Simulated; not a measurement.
# BH₃Cl (doublet): one geometry, many settings at distance Cl1–H2 along a hydrogen transfer = 1.745 Å

What do other methods and options give for BH₃Cl (doublet) at this geometry, and how long do they take?

Computed with an electronic-structure code, Gaussian basis. Level: the settings change from run to run.

12 further runs of the same task are left out: 5 for a known fault of the program, 1 for a mislabelled method, 6 that didn't finish.

### 1 The geometry

The geometry derives from fragments relaxed apart (PBE0/def2-TZVP) and kept rigid, so it is no stationary point. A hydrogen atom is moved between rigid fragments.

5 atoms, charge 0, spin multiplicity 2.

Atoms are counted from 1 here; the program's logs count them from 0.

Bond lengths: H2–B3 1.357 Å, B3–H4 1.191 Å, B3–H5 1.191 Å. Angles: H2–B3–H4 115.3°, H2–B3–H5 115.3°, H4–B3–H5 129.4°.

### 2 MRCISD+Q(5,4)/STO-3G

Input file in.yaml:

```yaml
crystal:
  periodic: [false, false, false]
  atoms:
    - {symbol: Cl, position_ang: [-0.863785, 0.000000, 0.000000]}
    - {symbol: H, position_ang: [0.881215, 0.000000, 0.000000]}
    - {symbol: B, position_ang: [2.238215, 0.000000, 0.000000]}
    - {symbol: H, position_ang: [2.747288, 0.000000, 1.077008]}
    - {symbol: H, position_ang: [2.747288, 0.000000, -1.077008]}
basis:
  gaussian: {orbitals: STO-3G}
magnetization: {spin_polarized: false, initial_magnetization: 1}
correlation: {method: fic_mrcisd_q, electrons: outside_noble_gas, active_space: {window: {electrons: 5, orbitals: 4}, states: [{multiplicity: 2, weights: [1, 0.5, 0.5, 1]}, {multiplicity: 4, weights: [1]}], root: 1}}
```

Started as:

```bash
> dft run in.yaml --threads 1 --pin off --events-out ev --progress --plain --max-ram 2393MiB
```

Log (excerpt; [...] marks lines left out):

```text
Functional definition: HF
  name "HF"
  cite "Fock, Z. Phys. 61, 126 (1930) doi:10.1007/BF01340294"
  parent pbe
[...]
264 factors; integrals over basis functions are off by at most 4.0e-8 eV
[...]
mean field -13077.12679451 eV, -480.5755457034 hartree, gradient 3.0e-6 eV, S^2 0.750000; 7 other end points of the search recorded, 0 dependent functions left out
reference -13077.12679451 eV, -480.5755457034 hartree; 13, 12 occupied and 4, 5 virtual orbitals, 264 factors
state -13076.12070588 eV, -480.5385726282 hartree
state -13075.94661293 eV, -480.5321748302 hartree
state -13075.25420180 eV, -480.5067291905 hartree
state -13071.71958181 eV, -480.3768343019 hartree
contracted CI cycle   1: correlation 0.00000000 eV, 0.0000000000 hartree, residual 8.56e0 eV
contracted CI cycle   2: correlation -1.77685926 eV, -0.0652983735 hartree, residual 1.69e0 eV
contracted CI cycle   3: correlation -1.85748847 eV, -0.0682614421 hartree, residual 5.17e-1 eV
contracted CI cycle   4: correlation -1.86627922 eV, -0.0685844963 hartree, residual 2.26e-1 eV
contracted CI cycle   5: correlation -1.86772089 eV, -0.0686374768 hartree, residual 9.78e-2 eV
contracted CI cycle   6: correlation -1.86795732 eV, -0.0686461653 hartree, residual 3.69e-2 eV
contracted CI cycle   7: correlation -1.86799496 eV, -0.0686475487 hartree, residual 1.43e-2 eV
contracted CI cycle   8: correlation -1.86799893 eV, -0.0686476946 hartree, residual 4.71e-3 eV
[...]
contracted CI cycle  11: correlation -2.84637021 eV, -0.1046021757 hartree, residual 5.35e-4 eV
state -13071.71958181 eV, -480.3768343019 hartree; corrected -13074.91141117 eV, -480.4941318672 hartree
state -13070.05369609 eV, -480.3156141306 hartree
contracted CI cycle   1: correlation 0.00000000 eV, 0.0000000000 hartree, residual 9.23e0 eV
contracted CI cycle   2: correlation -2.27967843 eV, -0.0837766372 hartree, residual 3.11e0 eV
contracted CI cycle   3: correlation -2.57292210 eV, -0.0945531431 hartree, residual 1.04e0 eV
contracted CI cycle   4: correlation -2.60097139 eV, -0.0955839357 hartree, residual 3.49e-1 eV
contracted CI cycle   5: correlation -2.60425100 eV, -0.0957044590 hartree, residual 9.64e-2 eV
contracted CI cycle   6: correlation -2.60443990 eV, -0.0957114008 hartree, residual 2.70e-2 eV
contracted CI cycle   7: correlation -2.60446580 eV, -0.0957123529 hartree, residual 1.35e-2 eV
contracted CI cycle   8: correlation -2.60447402 eV, -0.0957126547 hartree, residual 8.99e-3 eV
contracted CI cycle   9: correlation -2.60447719 eV, -0.0957127713 hartree, residual 5.32e-3 eV
contracted CI cycle  10: correlation -2.60447835 eV, -0.0957128139 hartree, residual 2.67e-3 eV
contracted CI cycle  11: correlation -2.60447860 eV, -0.0957128231 hartree, residual 1.20e-3 eV
state -13070.05369609 eV, -480.3156141306 hartree; corrected -13073.03108356 eV, -480.4250311020 hartree
an earlier search ended where averaged states of different weights were degenerate, so these states were given the mean of their weights and the orbitals were optimised with it; in the result, neighbours among these states lie up to 3.5e0 eV apart
Total energy: -13077.70139246 eV, -480.5966617886 hartree
```

Run time: 3.1 s. Hardware: 1 thread of Intel Xeon Platinum 8375C at 2.90GHz, shared host.

From the report: 24 determinants; active occupations (of the averaged states) 1.77, 1.62, 1.17, 0.44.

### 3 CCSD on UHF/cc-pVDZ

Input file in.yaml:

```yaml
crystal:
  periodic: [false, false, false]
  atoms:
    - {symbol: Cl, position_ang: [-0.863785, 0.000000, 0.000000]}
    - {symbol: H, position_ang: [0.881215, 0.000000, 0.000000]}
    - {symbol: B, position_ang: [2.238215, 0.000000, 0.000000]}
    - {symbol: H, position_ang: [2.747288, 0.000000, 1.077008]}
    - {symbol: H, position_ang: [2.747288, 0.000000, -1.077008]}
basis:
  gaussian: {orbitals: cc-pVDZ}
magnetization: {spin_polarized: true, initial_magnetization: 1}
correlation: {method: ccsd, electrons: outside_noble_gas}
output: {forces: true}
```

Same command.

Log (excerpt; [...] marks lines left out):

```text
Functional definition: HF
  name "HF"
  cite "Fock, Z. Phys. 61, 126 (1930) doi:10.1007/BF01340294"
  parent pbe
[...]
457 factors; integrals over basis functions are off by at most 1.3e-3 eV
[...]
mean field -13220.37809110 eV, -485.8399337538 hartree, gradient 3.0e-6 eV, S^2 0.774985; 12 other end points of the search recorded, 0 dependent functions left out
determinant -13220.37809110 eV, -485.8399337538 hartree, with singles and doubles -13227.32308162 eV, -486.0951574481 hartree
determinant -13219.14173127 eV, -485.7944983682 hartree, with singles and doubles -13226.01222448 eV, -486.0469843367 hartree
determinant -13219.12357277 eV, -485.7938310557 hartree, with singles and doubles -13225.99502549 eV, -486.0463522852 hartree
6 core orbitals not correlated: weight in the atoms' cores, before any rotation towards them, 1.000 or more for the frozen orbitals, at most 0.000 for the correlated occupied ones
reference -13220.37809110 eV, -485.8399337538 hartree; 7, 6 occupied and 34, 35 virtual orbitals, 457 factors
second order -5.87311971 eV of doubles, -0.00000000 eV of singles
cycle   1  -6.94495161 eV  change    3.9e-5 eV  update   7.9e-4
[...]
cycle   9  -6.94517929 eV  change    7.6e-7 eV  update   3.7e-7
[...]
Total energy: -13227.32327039 eV, -486.0951643851 hartree
Atom 0 at    -0.863785     0.000000     0.000000 Å, force     0.000427    -0.000000    -0.000000 eV/Å
Atom 1 at     0.881215     0.000000     0.000000 Å, force     1.110782     0.000000    -0.000000 eV/Å
Atom 2 at     2.238215     0.000000     0.000000 Å, force    -1.560296     0.000000     0.000000 eV/Å
Atom 3 at     2.747288     0.000000     1.077008 Å, force     0.224543     0.000000     0.183449 eV/Å
Atom 4 at     2.747288     0.000000    -1.077008 Å, force     0.224543     0.000000    -0.183449 eV/Å
Dipole moment:     0.474845    -0.000000    -0.000000 e Å
```

Run time: 7 s. Hardware: 1 thread of Intel Xeon Platinum 8375C at 2.90GHz, shared host.

From the report: ⟨S²⟩ of the determinant 0.775 (pure doublet: 0.75); correlation -6.9452 eV; T1 0.013; largest double amplitude 0.05.

### 4 MP2 on ROHF/cc-pVDZ

Changes to in.yaml since step 3:

```diff
@@ -9,5 +9,4 @@
 basis:
-  gaussian: {orbitals: cc-pVDZ}
-magnetization: {spin_polarized: true, initial_magnetization: 1}
-correlation: {method: ccsd, electrons: outside_noble_gas}
-output: {forces: true}
+  gaussian: {orbitals: cc-pVDZ, fitting: {mean_field: def2-universal-jkfit}}
+magnetization: {spin_polarized: false, initial_magnetization: 1}
+correlation: {method: mp2, electrons: all}
```

The command is unchanged.

Log:

```text
Functional definition: HF
  name "HF"
  cite "Fock, Z. Phys. 61, 126 (1930) doi:10.1007/BF01340294"
  parent pbe
  exchange = exact_x
  correlation = 0
257 factors; integrals over basis functions are off by at most 2.6e-1 eV
mean field evaluation 1: about -13218.4456 eV, gradient 1.5e1 eV
mean field evaluation 2: about -13219.6682 eV, gradient 9.9e0 eV
mean field evaluation 4: about -13220.1220 eV, gradient 1.2e0 eV
mean field evaluation 8: about -13220.1722 eV, gradient 1.6e-6 eV
mean field evaluation 16: about -13220.0678 eV, gradient 1.4e0 eV
mean field evaluation 32: about -13219.0302 eV, gradient 1.0e-6 eV
mean field -13220.17218387 eV, -485.8323668026 hartree, gradient 1.6e-6 eV, S^2 0.750000; 8 other end points of the search recorded, 0 dependent functions left out
mean field evaluation 64: about -13219.2131 eV, gradient 8.8e-1 eV
reference -13220.17218387 eV, -485.8323668026 hartree; 13, 12 occupied and 34, 35 virtual orbitals, 257 factors
second order -6.20088677 eV of doubles, -0.10981860 eV of singles
Total energy: -13226.48288924 eV, -486.0642809474 hartree
```

Run time: 1.5 s. Hardware: 1 thread of Intel Xeon Platinum 8375C at 2.90GHz, shared host.

### 5 CCSDT on UHF/6-31G

Changes to in.yaml since step 4:

```diff
@@ -9,4 +9,6 @@
 basis:
-  gaussian: {orbitals: cc-pVDZ, fitting: {mean_field: def2-universal-jkfit}}
-magnetization: {spin_polarized: false, initial_magnetization: 1}
-correlation: {method: mp2, electrons: all}
+  gaussian: {orbitals: 6-31G}
+magnetization: {spin_polarized: true, initial_magnetization: 1}
+correlation: {method: ccsdt, electrons: outside_noble_gas}
+scf: {lower_state_search: off}
+output: {forces: true}
```

Same command.

Log (excerpt; [...] marks lines left out):

```text
Functional definition: HF
  name "HF"
  cite "Fock, Z. Phys. 61, 126 (1930) doi:10.1007/BF01340294"
  parent pbe
[...]
588 factors; integrals over basis functions are off by at most 1.5e-7 eV
[...]
mean field -13219.15750310 eV, -485.7950779720 hartree, gradient 1.6e-6 eV, S^2 0.768470; 0 other end points of the search recorded, 0 dependent functions left out
6 core orbitals not correlated: weight in the atoms' cores, before any rotation towards them, 1.000 or more for the frozen orbitals, at most 0.000 for the correlated occupied ones
reference -13219.15750310 eV, -485.7950779720 hartree; 7, 6 occupied and 15, 16 virtual orbitals, 588 factors
second order -2.41236139 eV of doubles, -0.00000000 eV of singles
cycle   1  -2.86583015 eV  change   -4.5e-1 eV  update   5.5e-2
[...]
cycle  18  -3.13764601 eV  change    9.2e-8 eV  update   4.6e-7
[...]
Total energy: -13222.29514910 eV, -485.9103843360 hartree
Atom 0 at    -0.863785     0.000000     0.000000 Å, force    -0.607730    -0.000000    -0.000000 eV/Å
Atom 1 at     0.881215     0.000000     0.000000 Å, force     1.678179    -0.000000     0.000000 eV/Å
Atom 2 at     2.238215     0.000000     0.000000 Å, force    -1.420589    -0.000000    -0.000000 eV/Å
Atom 3 at     2.747288     0.000000     1.077008 Å, force     0.175070    -0.000000     0.106907 eV/Å
Atom 4 at     2.747288     0.000000    -1.077008 Å, force     0.175070     0.000000    -0.106907 eV/Å
Dipole moment:     0.529195     0.000000     0.000000 e Å
Checks for a lower state left out: starts, cluster_reference, orbital_swaps, neighbouring_geometries, increment
```

Wall time 18 s (1 thread of Intel Xeon Platinum 8375C at 2.90GHz, shared host); peak memory 0.33 GiB.

From the report: ⟨S²⟩ of the determinant 0.768 (pure doublet: 0.75); correlation -3.1376 eV; T1 0.013; largest double amplitude 0.05.

### 6 CCSDT on ROHF/6-31G

Changes to in.yaml since step 5:

```diff
@@ -10,5 +10,3 @@
   gaussian: {orbitals: 6-31G}
-magnetization: {spin_polarized: true, initial_magnetization: 1}
+magnetization: {spin_polarized: false, initial_magnetization: 1}
 correlation: {method: ccsdt, electrons: outside_noble_gas}
-scf: {lower_state_search: off}
-output: {forces: true}
```

Same command.

Log (excerpt; [...] marks lines left out):

```text
Functional definition: HF
  name "HF"
  cite "Fock, Z. Phys. 61, 126 (1930) doi:10.1007/BF01340294"
  parent pbe
[...]
588 factors; integrals over basis functions are off by at most 1.5e-7 eV
[...]
mean field -13219.03684784 eV, -485.7906439729 hartree, gradient 1.7e-6 eV, S^2 0.750000; 8 other end points of the search recorded, 0 dependent functions left out
[...]
determinant -13219.03684784 eV, -485.7906439729 hartree, with singles and doubles -13222.23639781 eV, -485.9082252658 hartree
determinant -13217.90136088 eV, -485.7489155969 hartree, with singles and doubles -13220.80278296 eV, -485.8555408917 hartree
determinant -13217.88298601 eV, -485.7482403328 hartree, with singles and doubles -13220.78220030 eV, -485.8547844931 hartree
6 core orbitals not correlated: weight in the atoms' cores, before any rotation towards them, 1.000 or more for the frozen orbitals, at most 0.000 for the correlated occupied ones
reference -13219.03684784 eV, -485.7906439729 hartree; 7, 6 occupied and 15, 16 virtual orbitals, 588 factors
second order -2.46872728 eV of doubles, -0.05830769 eV of singles
cycle   1  -2.98079809 eV  change   -4.5e-1 eV  update   5.8e-2
[...]
cycle  16  -3.25807510 eV  change   -8.1e-7 eV  update   1.1e-6
Total energy: -13222.29492294 eV, -485.9103760246 hartree
```

Wall time 3.6 s (1 thread of Intel Xeon Platinum 8375C at 2.90GHz, shared host).

From the report: correlation -3.2581 eV; T1 0.021; largest double amplitude 0.05.

### 7 CASSCF(9,6)/cc-pVDZ

Changes to in.yaml since step 6:

```diff
@@ -9,4 +9,6 @@
 basis:
-  gaussian: {orbitals: 6-31G}
+  gaussian: {orbitals: cc-pVDZ}
 magnetization: {spin_polarized: false, initial_magnetization: 1}
-correlation: {method: ccsdt, electrons: outside_noble_gas}
+hamiltonian: {pseudopotentials: {relativity: scalar}}
+correlation: {active_space: {window: {electrons: 9, orbitals: 6}}}
+output: {forces: true}
```

Same command.

Log (excerpt; [...] marks lines left out):

```text
Functional definition: HF
  name "HF"
  cite "Fock, Z. Phys. 61, 126 (1930) doi:10.1007/BF01340294"
  parent pbe
[...]
456 factors; integrals over basis functions are off by at most 1.3e-3 eV
[...]
mean field -13254.18123533 eV, -487.0821763918 hartree, gradient 1.6e-6 eV, S^2 0.750000; 8 other end points of the search recorded, 0 dependent functions left out
reference -13254.18123533 eV, -487.0821763918 hartree; 13, 12 occupied and 34, 35 virtual orbitals, 456 factors
state -13254.75509740 eV, -487.1032654339 hartree
[...]
Total energy: -13254.75509740 eV, -487.1032654339 hartree
Relativity: scalar
Atom 0 at    -0.863785     0.000000     0.000000 Å, force    -0.422443    -0.000000     0.000000 eV/Å
Atom 1 at     0.881215     0.000000     0.000000 Å, force     1.225374     0.000000    -0.000000 eV/Å
Atom 2 at     2.238215     0.000000     0.000000 Å, force    -1.141589    -0.000000     0.000000 eV/Å
Atom 3 at     2.747288     0.000000     1.077008 Å, force     0.169329     0.000000    -0.075993 eV/Å
Atom 4 at     2.747288     0.000000    -1.077008 Å, force     0.169329    -0.000000     0.075993 eV/Å
Dipole moment:     0.432142     0.000000     0.000000 e Å
```

Wall time 2.7 s (1 thread of Intel Xeon Platinum 8375C at 2.90GHz, shared host).

From the report: 90 determinants; active occupations 2.00, 2.00, 2.00, 1.97, 1.00, 0.03.

### 8 BCCD on ROHF/cc-pVDZ

Changes to in.yaml since step 7:

```diff
@@ -11,4 +11,4 @@
 magnetization: {spin_polarized: false, initial_magnetization: 1}
-hamiltonian: {pseudopotentials: {relativity: scalar}}
-correlation: {active_space: {window: {electrons: 9, orbitals: 6}}}
+correlation: {method: bccd, electrons: outside_noble_gas}
+scf: {lower_state_search: off}
 output: {forces: true}
```

Launched as before.

Log (excerpt; [...] marks lines left out):

```text
Functional definition: HF
  name "HF"
  cite "Fock, Z. Phys. 61, 126 (1930) doi:10.1007/BF01340294"
  parent pbe
[...]
457 factors; integrals over basis functions are off by at most 1.3e-3 eV
[...]
mean field -13220.17262349 eV, -485.8323829584 hartree, gradient 1.8e-6 eV, S^2 0.750000; 0 other end points of the search recorded, 0 dependent functions left out
6 core orbitals not correlated: weight in the atoms' cores, before any rotation towards them, 1.000 or more for the frozen orbitals, at most 0.000 for the correlated occupied ones
reference -13220.17262349 eV, -485.8323829584 hartree; 7, 6 occupied and 34, 35 virtual orbitals, 457 factors
second order -5.99858391 eV of doubles, -0.10952109 eV of singles
cycle   1  -6.90492311 eV  change   -7.9e-1 eV  update   6.1e-2
[...]
cycle  14  -7.14402941 eV  change    2.6e-7 eV  update   3.8e-7
[...]
Total energy: -13227.31665290 eV, -486.0949211968 hartree
Atom 0 at    -0.863785     0.000000     0.000000 Å, force    -0.000461     0.000000    -0.000000 eV/Å
Atom 1 at     0.881215     0.000000     0.000000 Å, force     1.114153     0.000000     0.000000 eV/Å
Atom 2 at     2.238215     0.000000     0.000000 Å, force    -1.562952     0.000000     0.000000 eV/Å
Atom 3 at     2.747288     0.000000     1.077008 Å, force     0.224630    -0.000000     0.181874 eV/Å
Atom 4 at     2.747288     0.000000    -1.077008 Å, force     0.224630    -0.000000    -0.181874 eV/Å
Dipole moment:     0.474990    -0.000000    -0.000000 e Å
Checks for a lower state left out: starts, cluster_reference, orbital_swaps, neighbouring_geometries, increment
```

It took 4.4 s on 1 thread of Intel Xeon Platinum 8375C at 2.90GHz, shared host.

From the report: correlation -7.1440 eV; largest double amplitude 0.05.

### 9 The runs in one table

Where basis and cores are those of an earlier UCCSDT(Q)/cc-pVDZ run (-13227.4687 eV), and the state is the same kind, the miss against it is given.

| level | correlated | functions | energy (eV) | from UCCSDT(Q) (meV) | time |
| --- | --- | --- | --- | --- | --- |
| MRCISD+Q(5,4)/STO-3G (excited root 1 of an average) | outside noble gas | 17 | -13077.7014 |  | 3.1 s |
| CCSD on UHF/cc-pVDZ | outside noble gas | 47 | -13227.3233 | 145.4 | 7 s |
| MP2 on ROHF/cc-pVDZ | all | 47 | -13226.4829 |  | 1.5 s |
| CCSDT on UHF/6-31G | outside noble gas | 28 | -13222.2951 |  | 18 s |
| CCSDT on ROHF/6-31G | outside noble gas | 28 | -13222.2949 |  | 3.6 s |
| CASSCF(9,6)/cc-pVDZ (relativity set) |  | 47 | -13254.7551 |  | 2.7 s |
| BCCD on ROHF/cc-pVDZ | outside noble gas | 47 | -13227.3167 | 152.0 | 4.4 s |

### 10 Outcome

| quantity | value |
| --- | --- |
| runs | 7 |
| quickest | MP2 on ROHF/cc-pVDZ, 1.5 s |
| slowest | CCSDT on UHF/6-31G, 18 s |

**Reading.** Total energies in different bases, with other cores or another treatment of relativity can't be set against each other. CCSDT on UHF/6-31G took 12 times as long as MP2 on ROHF/cc-pVDZ; the jobs differ in more than the method. Among the correlated runs with a miss given, it spans +145 to +152 meV.
